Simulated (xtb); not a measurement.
Input file for xtb: GFN1-xTB on HF, 2S+1 = 1, a spin state set in the input, which need not be the lowest, a point of a bond scan (R = 0.945 Å).

```
$ xtb mol.xyz --gfn 1 --sp --chrg 0 --uhf 0
2

H      0.00000000     0.00000000     0.00000000
F      0.00000000     0.00000000     0.94537000
```

The head of its log:

```
[...]
           -------------------------------------------------
          |                Calculation Setup                |
           -------------------------------------------------



           -------------------------------------------------
          |                 G F N 1 - x T B                 |
           -------------------------------------------------

        Reference                      10.1021/acs.jctc.7b00118
      * Hamiltonian:
        H0-scaling (s, p, d)           1.850000    2.250000    2.000000
        zeta-weighting                 0.000000
      * Dispersion:
        s8                             2.400000
        a1                             0.630000
        a2                             5.000000
        s9                             0.000000
      * Repulsion:
        kExp                           1.500000
        rExp                           1.000000
      * Coulomb:
        alpha                          2.000000
        third order                    atomic
        anisotropic                    false
      * Halogen bond correction:
        rad-scale                      1.300000
        damping                        0.440000


          ...................................................
          :                      SETUP                      :
          :.................................................:
          :  # basis functions                   6          :
          :  # atomic orbitals                   6          :
          :  # shells                            4          :
          :  # electrons                         8          :
          :  # halogen bonds                     0          :
          :  max. iterations                   250          :
          :  Hamiltonian                  GFN1-xTB          :
          :  restarted?                      false          :
          :  GBSA solvation                  false          :
          :  PC potential                    false          :
          :  electronic temp.          300.0000000     K    :
          :  accuracy                    1.0000000          :
          :  -> integral cutoff          0.2500000E+02      :
          :  -> integral neglect         0.1000000E-07      :
          :  -> SCF convergence          0.1000000E-05 Eh   :
          :  -> wf. convergence          0.2000000E-04 e    :
          :  Broyden damping             0.4000000          :
          :  net charge                          0          :
          :  unpaired electrons                  0          :
          ...................................................

 iter      E             dE          RMSdq      gap      omega  full diag
   1     -5.6733829 -0.567338E+01  0.390E+00   10.68       0.0  T
   2     -5.6749611 -0.157822E-02  0.210E+00   10.07       1.0  T
```

### Question
Predict the final total energy.

### Answer
-5.6596 hartree.
